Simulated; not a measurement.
Rock-salt BaSe was calculated with PBEsol (PAW).

Run with plane-wave cutoff 520 eV, 10×10×10 k mesh, Fermi–Dirac smearing 0.01 eV, scalar-relativistic PAW data made under PBE.

Energies at three volumes about the minimum:

```json
[
 {"V (Å³/atom)": "34.399", "E − E_lowest (meV/atom)": "1.83"},
 {"V (Å³/atom)": "35.101", "E − E_lowest (meV/atom)": "0.00"},
 {"V (Å³/atom)": "35.803", "E − E_lowest (meV/atom)": "1.70"}
]
```

Fit a parabola by hand: where is the minimum, what lattice constant follows, and what is the bulk modulus?

Slopes: (0.00 − 1.83)/(35.101 − 34.399) = -2.607 and (1.70 − 0.00)/(35.803 − 35.101) = 2.422 meV/Å³. Curvature E″ = 2 × (2.422 − (-2.607))/(35.803 − 34.399) = 7.164 meV/Å⁶. From the middle of the first interval, the slope vanishes at V0 = 34.7500 − (-2.607)/7.164 = 35.114 Å³/atom. B = V0 E″ = 35.114 × 7.164 meV/Å³ × 0.1602 GPa per meV/Å³ = 40.3 GPa. With 8 atoms in the cube, a = (8 × 35.114)^(1/3) = 6.549 Å. The full Birch–Murnaghan fit to all volumes gives V0 = 35.101 Å³/atom and B0 = 40.3 GPa.

Measured, for comparison: lattice constant a 6.595 Å (room temperature, not corrected to a static lattice; as tabulated in Lucero et al. (2012), arXiv:1111.4515).

The program is a quantum-chemistry and plane-wave code.
